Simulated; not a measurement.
**CHSi (doublet): wave-function methods side by side at scale of all distances = 0.882, 6-31G**

Aim: climb from Hartree-Fock through coupled cluster and multireference methods for CHSi (doublet) at one geometry and basis, and see what each rung misses.

Method: 6-31G, core rule «outside noble gas», up to 6 orbitals frozen; program: unnamed code, Gaussian basis.

Plan: UHF; CCSD(T) on ROHF; CCSD(T) on UHF; BCCD(T) on ROHF; CISD; CCSDT(Q) on ROHF; CCSDT(Q) on UHF; CISDTQ; CCSDTQ on ROHF; CASSCF and MRCISD+Q, 3 electrons in 3 orbitals; CASSCF and NEVPT2, 3 electrons in 3 orbitals; CASSCF and MRCISD+Q, 9 electrons in 9 orbitals; CASSCF and NEVPT2, 9 electrons in 9 orbitals; Full CI.

12 further runs of the same task are left out: 2 for a known fault of the program, 9 that didn't finish, 1 set aside as unsound or not needed.

## Step 1: The system

The geometry derives from a PBE0/def2-TZVP stationary point (not a proven minimum). All distances are scaled together.

3 atoms, charge 0, spin multiplicity 2.

Atoms are counted from 1 here; the program's logs count them from 0.

Bond lengths: Si1–C2 1.484 Å, C2–H3 0.952 Å. Angles: Si1–C2–H3 180.0°.

In the tables R marks a restricted open-shell determinant and U an unrestricted one; 'pair' is the active space of 3 electrons in 3 orbitals; 'valence' is the active space of 9 electrons in 9 orbitals; energies count from the table's Hartree-Fock row.

## Step 2: UHF

The input, in.yaml:

```yaml
crystal:
  periodic: [false, false, false]
  atoms:
    - {symbol: Si, position_ang: [0.000000, 0.000000, 1.306632]}
    - {symbol: C, position_ang: [0.000000, 0.000000, -0.177290]}
    - {symbol: H, position_ang: [0.000000, 0.000000, -1.129341]}
basis:
  gaussian: {orbitals: 6-31G}
magnetization: {spin_polarized: true, initial_magnetization: 1}
hamiltonian: {xc: hf}
output: {orbitals: {seedname: orbitals}}
```

Launch:

```sh
$ dft run in.yaml --threads 1 --pin off --events-out ev --progress --plain --max-ram 2393MiB
```

The program printed:

```text
Functional definition: HF
  name "HF"
  cite "Fock, Z. Phys. 61, 126 (1930) doi:10.1007/BF01340294"
  parent pbe
  exchange = exact_x
  correlation = 0
299 factors; integrals over basis functions are off by at most 2.3e-4 eV
mean field evaluation 1: about -8896.5884 eV, gradient 2.4e1 eV
mean field evaluation 2: about -8896.5936 eV, gradient 2.4e1 eV
mean field evaluation 4: about -8900.5411 eV, gradient 2.4e0 eV
mean field evaluation 8: about -8900.7296 eV, gradient 1.1e0 eV
mean field evaluation 16: about -8901.2712 eV, gradient 2.6e-5 eV
mean field evaluation 32: about -8900.7979 eV, gradient 8.3e0 eV
mean field evaluation 64: about -8901.3993 eV, gradient 2.2e0 eV
mean field evaluation 96: about -8901.8201 eV, gradient 3.7e-1 eV
mean field evaluation 128: about -8887.9334 eV, gradient 1.3e1 eV
mean field -8901.83612652 eV, -327.1364437683 hartree, gradient 2.2e-5 eV, S^2 0.794878; 5 other end points of the search recorded, 0 dependent functions left out
reference -8901.83612652 eV, -327.1364437683 hartree; 11, 10 occupied and 13, 14 virtual orbitals, 299 factors
Total energy: -8901.83612652 eV, -327.1364437683 hartree
```

It took 0.36 s on 1 thread of Arm Neoverse V1, shared host.

From the report: ⟨S²⟩ of the determinant 0.795 (pure doublet: 0.75).

## Step 3: CCSD(T) on ROHF

Changes to in.yaml since step 2:

```diff
@@ -8,4 +8,4 @@
   gaussian: {orbitals: 6-31G}
-magnetization: {spin_polarized: true, initial_magnetization: 1}
-hamiltonian: {xc: hf}
-output: {orbitals: {seedname: orbitals}}
+magnetization: {spin_polarized: false, initial_magnetization: 1}
+correlation: {method: ccsd_t, electrons: outside_noble_gas}
+output: {forces: true}
```

Same command.

The program printed (excerpt; [...] marks lines left out):

```text
Functional definition: HF
  name "HF"
  cite "Fock, Z. Phys. 61, 126 (1930) doi:10.1007/BF01340294"
  parent pbe
[...]
299 factors; integrals over basis functions are off by at most 2.3e-4 eV
[...]
mean field -8901.78514067 eV, -327.1345700729 hartree, gradient 2.9e-6 eV, S^2 0.750000; 6 other end points of the search recorded, 0 dependent functions left out
[...]
determinant -8901.78514067 eV, -327.1345700729 hartree, with singles and doubles -8905.23346755 eV, -327.2612937483 hartree
determinant -8900.61454915 eV, -327.0915516280 hartree, with singles and doubles -8905.02952867 eV, -327.2537991329 hartree
determinant -8901.78514067 eV, -327.1345700729 hartree, with singles and doubles -8905.23415488 eV, -327.2613190075 hartree
determinant -8900.61454915 eV, -327.0915516280 hartree, with singles and doubles -8905.03185823 eV, -327.2538847426 hartree
[...]
6 core orbitals not correlated: weight in the atoms' cores, before any rotation towards them, 1.000 or more for the frozen orbitals, at most 0.000 for the correlated occupied ones
reference -8901.78514067 eV, -327.1345700729 hartree; 5, 4 occupied and 13, 14 virtual orbitals, 299 factors
second order -2.91251979 eV of doubles, -0.01598997 eV of singles
cycle   1  -3.44901244 eV  change    1.8e-6 eV  update   2.5e-6
[...]
cycle   3  -3.44900988 eV  change   -2.6e-7 eV  update   3.4e-7
perturbative correction -0.09924032 eV, -0.0036470146 hartree
[...]
Total energy: -8905.33339088 eV, -327.2649658629 hartree
Atom 0 at     0.000000     0.000000     1.306632 Å, force     0.000000     0.000000    15.119701 eV/Å
Atom 1 at     0.000000     0.000000    -0.177290 Å, force    -0.000000     0.000000    -7.876049 eV/Å
Atom 2 at     0.000000     0.000000    -1.129341 Å, force     0.000000    -0.000000    -7.243653 eV/Å
Dipole moment:    -0.000000     0.000000    -0.234674 e Å
```

Run time: 1.2 s. Hardware: 1 thread of Arm Neoverse V1, shared host.

From the report: correlation -3.5483 eV; T1 0.019; largest double amplitude 0.11.

## Step 4: CCSD(T) on UHF

Changes to in.yaml since step 3:

```diff
@@ -8,3 +8,3 @@
   gaussian: {orbitals: 6-31G}
-magnetization: {spin_polarized: false, initial_magnetization: 1}
+magnetization: {spin_polarized: true, initial_magnetization: 1}
 correlation: {method: ccsd_t, electrons: outside_noble_gas}
```

The command is unchanged.

The program printed (excerpt; [...] marks lines left out):

```text
Functional definition: HF
  name "HF"
  cite "Fock, Z. Phys. 61, 126 (1930) doi:10.1007/BF01340294"
  parent pbe
[...]
299 factors; integrals over basis functions are off by at most 2.3e-4 eV
[...]
mean field -8901.83612652 eV, -327.1364437683 hartree, gradient 1.5e-6 eV, S^2 0.794878; 11 other end points of the search recorded, 0 dependent functions left out
determinant -8901.83612652 eV, -327.1364437683 hartree, with singles and doubles -8905.23701271 eV, -327.2614240308 hartree
determinant -8901.27117742 eV, -327.1156822720 hartree, with singles and doubles -8905.01691570 eV, -327.2533356147 hartree
determinant -8900.85989421 eV, -327.1005678925 hartree, with singles and doubles -8905.05111935 eV, -327.2545925755 hartree
determinant -8901.83612652 eV, -327.1364437683 hartree, with singles and doubles -8905.23788914 eV, -327.2614562389 hartree
[...]
6 core orbitals not correlated: weight in the atoms' cores, before any rotation towards them, 1.000 or more for the frozen orbitals, at most 0.000 for the correlated occupied ones
reference -8901.83612652 eV, -327.1364437683 hartree; 5, 4 occupied and 13, 14 virtual orbitals, 299 factors
second order -2.84555206 eV of doubles, -0.00000000 eV of singles
cycle   1  -3.40176016 eV  change    2.5e-6 eV  update   1.6e-6
[...]
cycle   4  -3.40175940 eV  change   -3.0e-7 eV  update   1.2e-7
perturbative correction -0.09513275 eV, -0.0034960643 hartree
[...]
Total energy: -8905.33301867 eV, -327.2649521845 hartree
Atom 0 at     0.000000     0.000000     1.306632 Å, force    -0.000000     0.000000    15.106938 eV/Å
Atom 1 at     0.000000     0.000000    -0.177290 Å, force     0.000000    -0.000000    -7.864402 eV/Å
Atom 2 at     0.000000     0.000000    -1.129341 Å, force    -0.000000    -0.000000    -7.242536 eV/Å
Dipole moment:    -0.000000    -0.000000    -0.234197 e Å
```

It took 2.2 s on 1 thread of Arm Neoverse V1, shared host.

From the report: ⟨S²⟩ of the determinant 0.795 (pure doublet: 0.75); correlation -3.4969 eV; T1 0.026; largest double amplitude 0.11.

## Step 5: BCCD(T) on ROHF

Changes to in.yaml since step 4:

```diff
@@ -8,4 +8,3 @@
   gaussian: {orbitals: 6-31G}
-magnetization: {spin_polarized: true, initial_magnetization: 1}
-correlation: {method: ccsd_t, electrons: outside_noble_gas}
-output: {forces: true}
+magnetization: {spin_polarized: false, initial_magnetization: 1}
+correlation: {method: bccd_t, electrons: outside_noble_gas}
```

The command is unchanged.

The program printed (excerpt; [...] marks lines left out):

```text
Functional definition: HF
  name "HF"
  cite "Fock, Z. Phys. 61, 126 (1930) doi:10.1007/BF01340294"
  parent pbe
[...]
299 factors; integrals over basis functions are off by at most 2.3e-4 eV
[...]
mean field -8901.78514067 eV, -327.1345700729 hartree, gradient 2.9e-6 eV, S^2 0.750000; 6 other end points of the search recorded, 0 dependent functions left out
[...]
determinant -8901.78514067 eV, -327.1345700729 hartree, with singles and doubles -8905.23346755 eV, -327.2612937483 hartree
determinant -8900.61454915 eV, -327.0915516280 hartree, with singles and doubles -8905.02952867 eV, -327.2537991329 hartree
determinant -8901.78514067 eV, -327.1345700729 hartree, with singles and doubles -8905.23415488 eV, -327.2613190075 hartree
determinant -8900.61454915 eV, -327.0915516280 hartree, with singles and doubles -8905.03185823 eV, -327.2538847426 hartree
[...]
6 core orbitals not correlated: weight in the atoms' cores, before any rotation towards them, 1.000 or more for the frozen orbitals, at most 0.000 for the correlated occupied ones
reference -8901.78514067 eV, -327.1345700729 hartree; 5, 4 occupied and 13, 14 virtual orbitals, 299 factors
second order -2.91251979 eV of doubles, -0.01598997 eV of singles
cycle   1  -3.44044626 eV  change    8.6e-3 eV  update   8.0e-3
[...]
cycle  10  -3.44094582 eV  change    2.8e-6 eV  update   2.6e-6
perturbative correction -0.10649541 eV, -0.0039136340 hartree
Total energy: -8905.33258190 eV, -327.2649361335 hartree
```

Run time: 1.1 s. Hardware: 1 thread of Arm Neoverse V1, shared host.

From the report: correlation -3.5474 eV; largest double amplitude 0.11.

## Step 6: CISD

Changes to in.yaml since step 5:

```diff
@@ -9,2 +9,2 @@
 magnetization: {spin_polarized: false, initial_magnetization: 1}
-correlation: {method: bccd_t, electrons: outside_noble_gas}
+correlation: {active_space: {ras: {orbitals: [4, 1, 13], electrons: 9, max_holes: 2, max_particles: 2}, fixed_orbitals: true}}
```

The command is unchanged.

The program printed:

```text
Functional definition: HF
  name "HF"
  cite "Fock, Z. Phys. 61, 126 (1930) doi:10.1007/BF01340294"
  parent pbe
  exchange = exact_x
  correlation = 0
299 factors; integrals over basis functions are off by at most 2.3e-4 eV
mean field evaluation 1: about -8896.6186 eV, gradient 3.2e1 eV
mean field evaluation 2: about -8896.6237 eV, gradient 3.2e1 eV
mean field evaluation 4: about -8901.3089 eV, gradient 1.0e1 eV
mean field evaluation 8: about -8901.7851 eV, gradient 2.2e-3 eV
mean field evaluation 16: about -8900.6073 eV, gradient 3.3e-4 eV
mean field evaluation 32: about -8901.7851 eV, gradient 5.7e-6 eV
mean field -8901.78514067 eV, -327.1345700729 hartree, gradient 2.9e-6 eV, S^2 0.750000; 6 other end points of the search recorded, 0 dependent functions left out
reference -8901.78514067 eV, -327.1345700729 hartree; 11, 10 occupied and 13, 14 virtual orbitals, 299 factors
state -8905.04354699 eV, -327.2543142965 hartree
Total energy: -8905.04354699 eV, -327.2543142965 hartree
```

Wall time 0.72 s (1 thread of Arm Neoverse V1, shared host).

From the report: 2,264 determinants.

## Step 7: CCSDT(Q) on ROHF

Changes to in.yaml since step 6:

```diff
@@ -9,2 +9,2 @@
 magnetization: {spin_polarized: false, initial_magnetization: 1}
-correlation: {active_space: {ras: {orbitals: [4, 1, 13], electrons: 9, max_holes: 2, max_particles: 2}, fixed_orbitals: true}}
+correlation: {method: ccsdt_q, electrons: outside_noble_gas}
```

Same command.

The program printed (excerpt; [...] marks lines left out):

```text
Functional definition: HF
  name "HF"
  cite "Fock, Z. Phys. 61, 126 (1930) doi:10.1007/BF01340294"
  parent pbe
[...]
497 factors; integrals over basis functions are off by at most 4.4e-8 eV
[...]
mean field -8901.78527408 eV, -327.1345749758 hartree, gradient 3.0e-6 eV, S^2 0.750000; 6 other end points of the search recorded, 0 dependent functions left out
[...]
determinant -8901.78527408 eV, -327.1345749758 hartree, with singles and doubles -8905.23361715 eV, -327.2612992460 hartree
determinant -8900.61466135 eV, -327.0915557512 hartree, with singles and doubles -8905.02965529 eV, -327.2538037861 hartree
determinant -8901.78527408 eV, -327.1345749758 hartree, with singles and doubles -8905.23430472 eV, -327.2613245140 hartree
determinant -8900.61466135 eV, -327.0915557512 hartree, with singles and doubles -8905.03198508 eV, -327.2538894042 hartree
[...]
6 core orbitals not correlated: weight in the atoms' cores, before any rotation towards them, 1.000 or more for the frozen orbitals, at most 0.000 for the correlated occupied ones
reference -8901.78527408 eV, -327.1345749758 hartree; 5, 4 occupied and 13, 14 virtual orbitals, 497 factors
second order -2.91255424 eV of doubles, -0.01598985 eV of singles
cycle   1  -3.23871365 eV  change   -3.1e-1 eV  update   7.2e-2
[...]
cycle  16  -3.56787370 eV  change    8.3e-7 eV  update   5.5e-7
perturbative correction -0.01031121 eV, -0.0003789298 hartree
Total energy: -8905.36345899 eV, -327.2660708457 hartree
```

Run time: 3.9 s. Hardware: 1 thread of Arm Neoverse V1, shared host.

From the report: correlation -3.5782 eV; T1 0.018; largest double amplitude 0.12.

## Step 8: CCSDT(Q) on UHF

Changes to in.yaml since step 7:

```diff
@@ -8,3 +8,3 @@
   gaussian: {orbitals: 6-31G}
-magnetization: {spin_polarized: false, initial_magnetization: 1}
+magnetization: {spin_polarized: true, initial_magnetization: 1}
 correlation: {method: ccsdt_q, electrons: outside_noble_gas}
```

The command is unchanged.

The program printed (excerpt; [...] marks lines left out):

```text
Functional definition: HF
  name "HF"
  cite "Fock, Z. Phys. 61, 126 (1930) doi:10.1007/BF01340294"
  parent pbe
[...]
497 factors; integrals over basis functions are off by at most 4.4e-8 eV
[...]
mean field -8901.83626020 eV, -327.1364486811 hartree, gradient 1.8e-6 eV, S^2 0.794880; 11 other end points of the search recorded, 0 dependent functions left out
determinant -8901.83626020 eV, -327.1364486811 hartree, with singles and doubles -8905.23716285 eV, -327.2614295481 hartree
determinant -8901.27130314 eV, -327.1156868919 hartree, with singles and doubles -8905.01704408 eV, -327.2533403326 hartree
determinant -8900.86001530 eV, -327.1005723427 hartree, with singles and doubles -8905.05125279 eV, -327.2545974795 hartree
determinant -8901.83626020 eV, -327.1364486811 hartree, with singles and doubles -8905.23803890 eV, -327.2614617425 hartree
determinant -8901.27130314 eV, -327.1156868919 hartree, with singles and doubles -8905.03629635 eV, -327.2540478406 hartree
determinant -8900.86001530 eV, -327.1005723427 hartree, with singles and doubles -8905.12538469 eV, -327.2573217766 hartree
6 core orbitals not correlated: weight in the atoms' cores, before any rotation towards them, 1.000 or more for the frozen orbitals, at most 0.000 for the correlated occupied ones
reference -8901.83626020 eV, -327.1364486811 hartree; 5, 4 occupied and 13, 14 virtual orbitals, 497 factors
second order -2.84558335 eV of doubles, -0.00000000 eV of singles
cycle   1  -3.16220764 eV  change   -3.2e-1 eV  update   7.4e-2
[...]
cycle  16  -3.51728173 eV  change    7.7e-7 eV  update   6.4e-7
perturbative correction -0.01029079 eV, -0.0003781794 hartree
Total energy: -8905.36383272 eV, -327.2660845799 hartree
```

Wall time 5.5 s (1 thread of Arm Neoverse V1, shared host).

From the report: ⟨S²⟩ of the determinant 0.795 (pure doublet: 0.75); correlation -3.5276 eV; T1 0.025; largest double amplitude 0.12.

## Step 9: CISDTQ

Changes to in.yaml since step 8:

```diff
@@ -8,3 +8,3 @@
   gaussian: {orbitals: 6-31G}
-magnetization: {spin_polarized: true, initial_magnetization: 1}
-correlation: {method: ccsdt_q, electrons: outside_noble_gas}
+magnetization: {spin_polarized: false, initial_magnetization: 1}
+correlation: {active_space: {ras: {orbitals: [4, 1, 13], electrons: 9, max_holes: 4, max_particles: 4}, fixed_orbitals: true}}
```

The command is unchanged.

The program printed:

```text
Functional definition: HF
  name "HF"
  cite "Fock, Z. Phys. 61, 126 (1930) doi:10.1007/BF01340294"
  parent pbe
  exchange = exact_x
  correlation = 0
299 factors; integrals over basis functions are off by at most 2.3e-4 eV
mean field evaluation 1: about -8896.6186 eV, gradient 3.2e1 eV
mean field evaluation 2: about -8896.6237 eV, gradient 3.2e1 eV
mean field evaluation 4: about -8901.3089 eV, gradient 1.0e1 eV
mean field evaluation 8: about -8901.7851 eV, gradient 2.2e-3 eV
mean field evaluation 16: about -8900.6073 eV, gradient 3.3e-4 eV
mean field evaluation 32: about -8901.7851 eV, gradient 5.7e-6 eV
mean field -8901.78514067 eV, -327.1345700729 hartree, gradient 2.9e-6 eV, S^2 0.750000; 6 other end points of the search recorded, 0 dependent functions left out
reference -8901.78514067 eV, -327.1345700729 hartree; 11, 10 occupied and 13, 14 virtual orbitals, 299 factors
state -8905.35105419 eV, -327.2656149779 hartree
Total energy: -8905.35105419 eV, -327.2656149779 hartree
```

Wall time 7 s (1 thread of Arm Neoverse V1, shared host).

From the report: 257,642 determinants.

## Step 10: CCSDTQ on ROHF

Changes to in.yaml since step 9:

```diff
@@ -9,2 +9,2 @@
 magnetization: {spin_polarized: false, initial_magnetization: 1}
-correlation: {active_space: {ras: {orbitals: [4, 1, 13], electrons: 9, max_holes: 4, max_particles: 4}, fixed_orbitals: true}}
+correlation: {method: ccsdtq, electrons: outside_noble_gas}
```

Launched as before.

The program printed (excerpt; [...] marks lines left out):

```text
Functional definition: HF
  name "HF"
  cite "Fock, Z. Phys. 61, 126 (1930) doi:10.1007/BF01340294"
  parent pbe
[...]
497 factors; integrals over basis functions are off by at most 4.4e-8 eV
[...]
mean field -8901.78527408 eV, -327.1345749758 hartree, gradient 3.0e-6 eV, S^2 0.750000; 6 other end points of the search recorded, 0 dependent functions left out
[...]
determinant -8901.78527408 eV, -327.1345749758 hartree, with singles and doubles -8905.23361715 eV, -327.2612992460 hartree
determinant -8900.61466135 eV, -327.0915557512 hartree, with singles and doubles -8905.02965529 eV, -327.2538037861 hartree
determinant -8901.78527408 eV, -327.1345749758 hartree, with singles and doubles -8905.23430472 eV, -327.2613245140 hartree
determinant -8900.61466135 eV, -327.0915557512 hartree, with singles and doubles -8905.03198508 eV, -327.2538894042 hartree
[...]
6 core orbitals not correlated: weight in the atoms' cores, before any rotation towards them, 1.000 or more for the frozen orbitals, at most 0.000 for the correlated occupied ones
reference -8901.78527408 eV, -327.1345749758 hartree; 5, 4 occupied and 13, 14 virtual orbitals, 497 factors
second order -2.91255424 eV of doubles, -0.01598985 eV of singles
cycle   1  -3.23871365 eV  change   -3.1e-1 eV  update   7.2e-2
[...]
cycle  18  -3.57877959 eV  change    4.8e-7 eV  update   2.8e-7
Total energy: -8905.36405368 eV, -327.2660927001 hartree
```

Wall time 33 s (1 thread of Arm Neoverse V1, shared host); peak memory 0.3 GiB.

From the report: correlation -3.5788 eV; T1 0.018; largest double amplitude 0.12.

## Step 11: CASSCF and MRCISD+Q, 3 electrons in 3 orbitals

Changes to in.yaml since step 10:

```diff
@@ -9,2 +9,2 @@
 magnetization: {spin_polarized: false, initial_magnetization: 1}
-correlation: {method: ccsdtq, electrons: outside_noble_gas}
+correlation: {method: fic_mrcisd_q, electrons: outside_noble_gas, active_space: {window: {electrons: 3, orbitals: 3}}}
```

The command is unchanged.

The program printed (excerpt; [...] marks lines left out):

```text
Functional definition: HF
  name "HF"
  cite "Fock, Z. Phys. 61, 126 (1930) doi:10.1007/BF01340294"
  parent pbe
[...]
299 factors; integrals over basis functions are off by at most 2.3e-4 eV
[...]
mean field -8901.78514067 eV, -327.1345700729 hartree, gradient 2.9e-6 eV, S^2 0.750000; 6 other end points of the search recorded, 0 dependent functions left out
reference -8901.78514067 eV, -327.1345700729 hartree; 11, 10 occupied and 13, 14 virtual orbitals, 299 factors
state -8902.34810466 eV, -327.1552586180 hartree
contracted CI cycle   1: correlation 0.00000000 eV, 0.0000000000 hartree, residual 1.22e1 eV
contracted CI cycle   2: correlation -2.63003001 eV, -0.0966518203 hartree, residual 2.50e0 eV
contracted CI cycle   3: correlation -2.76634032 eV, -0.1016611317 hartree, residual 6.73e-1 eV
[...]
contracted CI cycle   3: correlation -3.02758750 eV, -0.1112617885 hartree, residual 7.41e-1 eV
contracted CI cycle   4: correlation -3.04213083 eV, -0.1117962458 hartree, residual 2.10e-1 eV
contracted CI cycle   5: correlation -3.04331367 eV, -0.1118397144 hartree, residual 6.31e-2 eV
contracted CI cycle   6: correlation -3.04342047 eV, -0.1118436395 hartree, residual 2.05e-2 eV
contracted CI cycle   7: correlation -3.04343299 eV, -0.1118440994 hartree, residual 8.54e-3 eV
contracted CI cycle   8: correlation -3.04343564 eV, -0.1118441968 hartree, residual 4.30e-3 eV
contracted CI cycle   9: correlation -3.04343633 eV, -0.1118442222 hartree, residual 1.83e-3 eV
contracted CI cycle  10: correlation -3.04343643 eV, -0.1118442259 hartree, residual 5.70e-4 eV
state -8902.03757293 eV, -327.1438467875 hartree; corrected -8905.31084757 eV, -327.2641374116 hartree
state -8902.34810466 eV, -327.1552586180 hartree; corrected -8905.31959668 eV, -327.2644589355 hartree
Total energy: -8905.31959668 eV, -327.2644589355 hartree
```

Run time: 0.99 s. Hardware: 1 thread of Arm Neoverse V1, shared host.

From the report: 5 determinants; active occupations 1.93, 1.00, 0.07.

(Continued in part 2 of 2.)
